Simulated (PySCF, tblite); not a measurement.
# (CH3)2CHCH2F: infrared bands, NMR shifts and spin-spin couplings

What infrared bands, NMR shifts and spin-spin couplings should (CH3)2CHCH2F (`CC(C)CF`) show?

Computed with tblite 0.8.0 and PySCF 2.14.0, with density-fitted response routines of our own, on a single molecule in the gas phase. Atoms count from 0, in the outputs and in this text.

**1. Starting geometry**

14 atoms, charge 0, multiplicity 1; geometry from: GFN2-xTB.

Bonds of the start (Å): C0–C1 1.53, C1–C2 1.53, C1–C3 1.53, C3–F4 1.38, C0–H5 1.09, C0–H6 1.09, C0–H7 1.09, C1–H8 1.10, C2–H9 1.09, C2–H10 1.09, C2–H11 1.09, C3–H12 1.10, C3–H13 1.10.

**2. Harmonic vibrations with GFN2-xTB**

Job settings and geometry (Å):

```
{"job": {"kind": "ir", "xc": "GFN2-xTB", "basis": "xTB"}, "charge": 0, "multiplicity": 1}
C      1.358874    -0.448480    -0.217575
C      0.014608    -0.071330     0.400177
C     -0.249444     1.425686     0.269711
C     -1.113927    -0.851532    -0.270163
F     -0.990155    -2.197733    -0.018923
H      2.170779     0.046137     0.309501
H      1.393402    -0.150542    -1.263715
H      1.511418    -1.523220    -0.158201
H      0.024531    -0.344501     1.461042
H      0.549530     1.990069     0.743911
H     -0.296214     1.713602    -0.778540
H     -1.189997     1.696857     0.743584
H     -1.089539    -0.732282    -1.358667
H     -2.094544    -0.553203     0.115693
```

**Question.** This job is followed by: GIAO PBE0/pcSseg-1 NMR shielding, non-relativistic, gas phase; B3LYP/pcJ-1 indirect spin-spin coupling, non-relativistic, gas phase. Predict these results of the whole session: strongest single infrared mode (GFN2-xTB); zero-point energy (GFN2-xTB); ¹³C shifts against TMS (PBE0/pcSseg-1, means over atoms taken as alike); ¹H shifts against TMS (PBE0/pcSseg-1, means over atoms taken as alike); ¹⁹F shifts against CFCl3 (PBE0/pcSseg-1); largest coupling of the table (B3LYP/pcJ-1).

The runs gave:

| quantity | value |
| --- | --- |
| strongest single infrared mode (GFN2-xTB) | 1047 cm⁻¹, 88 km/mol |
| zero-point energy (GFN2-xTB) | 76.9 kcal/mol |
| ¹³C shifts against TMS (PBE0/pcSseg-1, means over atoms taken as alike) | 92.9, 33.9, 20.0 ppm |
| ¹H shifts against TMS (PBE0/pcSseg-1, means over atoms taken as alike) | 4.43, 1.88, 0.95 ppm |
| ¹⁹F shifts against CFCl3 (PBE0/pcSseg-1) | -246.6 ppm |
| measured, and computed on the same scale | F4 δ -220.3, -246.6 ppm |
| largest coupling of the table (B3LYP/pcJ-1) | ¹J(C,F) C3–F4, -225.3 Hz |

What this shows: All 36 modes are real, so the xTB geometry is a minimum. The strongest single mode, at 1047 cm⁻¹, moves mainly C3 and F4. Unscaled tight-binding wavenumbers are off by several per cent, some by more. Its intensities can rank the bands wrongly. The most deshielded carbon is C3 (sp3 CH2 bonded to F), at 92.9 ppm: deshielded by the electronegative neighbour. H12, H13 (mean) (hydrogen on an sp3 CH2 bonded to F) lies farthest downfield among hydrogen, at 4.43 ppm; its carbon carries F, which withdraws density. At PBE0/pcSseg-1: Shielding is most anisotropic at C3 (span 87 ppm, paramagnetic term -149 ppm). The one measured ¹⁹F shift is missed by -26.3 ppm (computed less measured, unscaled). Vibration, temperature and solvent are missing from the calculation, and it holds one conformer, so part of the miss against the measured shifts is not the functional's. In the run at B3LYP/pcJ-1, the largest coupling of the table is C3–F4, -225.3 Hz, of which the Fermi-contact term gives -275.7 Hz. Couplings across rotatable bonds belong to this one conformer; where others are populated, the observed values are averages, and the simulated multiplets take (2 J gauche + J anti)/3 across rotating chain bonds.

**Sources of the measured values.**

G. Saielli, R. Bini, A. Bagno, Computational 19F NMR. 2. Organic compounds, RSC Adv. 2014, ESI (exp. from Berger-Braun-Kalinowski 1994 and Everett 1995) reports: ¹⁹F shift of F4 against CFCl3 (phase not stated) -220.3 ppm.

Wall time of the runs with 14 atoms in the input, where recorded: PBE0/pcSseg-1 NMR shielding, 11 s; B3LYP/pcJ-1 indirect spin-spin coupling, 29 s. They ran on one thread (processor not recorded). This isn't a like-for-like benchmark.
